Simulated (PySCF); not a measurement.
# Isomers of C5H7N: computed energies against enthalpies of formation

**Measured values to compare with.**

From CRC Handbook of Chemistry and Physics, for the gas at 298.15 K: enthalpy of formation of `Cc1ccc[nH]1` (2-methyl-1H-pyrrole) 74 kJ/mol; enthalpy of formation of `Cn1cccc1` 103.1 kJ/mol.

How close the calculation comes is told at the end.

Differences of these values give the isomerisation enthalpies. Geometries: PBE0-D3(BJ)/def2-SVP; runs in PySCF, gas phase, with a dispersion term only where the level names one. Total electronic energies (Eh):

```csv
SMILES,PBE0-D3(BJ)/def2-SVP
Cc1ccc[nH]1,-249.02853
Cn1cccc1,-249.01697
```

Geometry of `Cc1ccc[nH]1` (Å):
```
atom  x, y, z in Å
C1     1.7131   -0.5130    1.0021
C2     0.4682   -0.1689    0.2635
C3     0.1020   -0.3919   -1.0502
C4    -1.2025    0.1443   -1.2364
C5    -1.5964    0.6792   -0.0300
N6    -0.5779    0.4819    0.8626
H7     2.2264    0.3823    1.3924
H8     2.4136   -1.0297    0.3329
H9     1.5178   -1.1816    1.8579
H10    0.7175   -0.8915   -1.7964
H11   -1.7885    0.1390   -2.1534
H12   -2.5157    1.1822    0.2615
H13   -0.5925    0.7741    1.8293
```

Geometry of `Cn1cccc1` (Å):
```
atom  x, y, z in Å
C1     1.7161    0.5506    0.3603
N2     0.2826    0.5442    0.2388
C3    -0.5010   -0.5763    0.1808
C4    -1.8061   -0.1839   -0.0318
C5    -1.8076    1.2344   -0.1115
C6    -0.5030    1.6497    0.0555
H7     2.0470    1.5049    0.7919
H8     2.2124    0.4178   -0.6155
H9     2.0410   -0.2575    1.0308
H10   -0.0658   -1.5667    0.3000
H11   -2.6666   -0.8457   -0.1092
H12   -2.6686    1.8824   -0.2632
H13   -0.0692    2.6479    0.0625
```

Zero-point and thermal terms are left out, so the computed numbers are electronic energies.

**Comparison with experiment**

Relative to `Cc1ccc[nH]1`, the lowest by measurement, in kJ/mol (measured: enthalpies at 298.15 K; computed: electronic energies):

| SMILES | measured | PBE0-D3(BJ)/def2-SVP |
| --- | --- | --- |
| Cc1ccc[nH]1 | 0.0 | 0.0 |
| Cn1cccc1 | 29.1 | 30.3 |

Measured values: 74 kJ/mol (298.15 K; CRC Handbook of Chemistry and Physics) for the first row; the others come from the same table. Unsigned miss: PBE0-D3(BJ)/def2-SVP 1.2 kJ/mol. Where a level misses, the cause wasn't examined.

Cost: of two timed runs behind this (PBE0-D3(BJ)/def2-SVP geometry optimisation; inputs of 13 atoms), the shorter took 39 s of wall time and the longer 67 s, on one thread of Arm Neoverse V1 (where recorded). Some hosts were shared with other jobs.
